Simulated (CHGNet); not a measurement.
1T (CdI2-type) HfSe2

All values below come from the machine-learned potential CHGNet-r²SCAN (trained on r²SCAN data).

Cell (relaxed at this level):

```cif
data_HfSe2
_chemical_formula_sum 'Hf1 Se2'
_space_group_name_H-M_alt 'P 1'
_space_group_IT_number 1
_cell_length_a 3.79625
_cell_length_b 3.79625
_cell_length_c 6.48830
_cell_angle_alpha 90.000
_cell_angle_beta 90.000
_cell_angle_gamma 120.000
loop_
_space_group_symop_operation_xyz
  'x, y, z'
loop_
_atom_site_label
_atom_site_type_symbol
_atom_site_fract_x
_atom_site_fract_y
_atom_site_fract_z
_atom_site_occupancy
Hf1 Hf 0.00000 0.00000 0.00000 1
Se1 Se 0.33333 0.66667 0.23530 1
Se2 Se 0.66667 0.33333 0.76470 1
```

```json
{
 "lattice_constant_a": "3.796 Å",
 "c axis length": "6.488 Å"
}
```

Measured, for comparison: lattice constant a 3.748 Å (temperature not stated, not corrected to a static lattice; as tabulated in Björkman (2014), arXiv:1406.2436); lattice parameter c 6.153 Å (temperature not stated, zero-point anharmonic expansion removed (computed with revB86b-DF2); no thermal correction; as tabulated in Björkman (2014), arXiv:1406.2436). Computed (rounded) less measured: lattice constant a +1.3 %, lattice parameter c +5.4 %.

A machine-learned potential is trained on density-functional data: it inherits that level's misses and adds fitting errors of its own.

Note: this model's volume lies 8 % above that of the starting cell (a measured, published or database cell).
